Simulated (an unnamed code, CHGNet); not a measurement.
**Elastic constant C12 of bcc Rb: levels of theory against measurement**

Reference value: 2.9 GPa (measured, temperature not stated, not corrected to a static lattice; as tabulated in arXiv:1601.06701).

Q: What do CHGNet 0.3.0, LDA, PBE, PBEsol, r²SCAN give, and how far is each from the reference?

A: 
```csv
level (code),value (GPa),cell (Å³/atom),difference (%)
CHGNet 0.3.0 (CHGNet),11.3,82.55,+290
LDA (unnamed code),3.4,77.71,+17.2
PBE (unnamed code),2.6,91.12,-10.3
PBEsol (unnamed code),2.8,86.38,-3.4
r²SCAN (unnamed code),2.4,94.85,-17.2
```

The reference's temperature isn't stated, so close values are not ranked against it. Off by more than 25 % (a bound picked here): CHGNet 0.3.0 (+290 %).

The measured value isn't corrected to a static lattice, so vibrations enter the comparison.  Each level is taken at its own relaxed cell. Cutoffs differ between the levels. The unnamed code's density-functional and Hartree–Fock values are scalar-relativistic unless marked +SOC, with PAW data made under PBE.

Machine-learned potentials (CHGNet 0.3.0) are trained on DFT data, which may include these solids.

Differences are worked out from the printed values.

The unnamed code is a quantum-chemistry and plane-wave program.
